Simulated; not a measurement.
With the unnamed program at the r²SCAN+D4 level (PAW), Ba in the bcc (W type) structure (Im-3m) relaxes to a = 5.050 Å.

Electronic character: metallic (no gap).

Measured, for comparison: a (Å) 4.995 [static lattice; 0 K; as given in Gábor I. Csonka, John P. Perdew, Adrienn Ruzsinszky et al., Physical Review B (2009), arXiv:0903.4037] against 5.050. The calculation is for a static lattice.

The r²SCAN+D4 relaxation kept the symmetry of its start. The pairwise dispersion correction was not fitted to metals. Scalar-relativistic: spin–orbit coupling is off unless named, which matters more the heavier the elements.

Potentials: the earlier of the program's two PAW sets. The files were generated under PBE; for other functionals the program regenerates the frozen cores, and for LDA and PBEsol the local potential too.
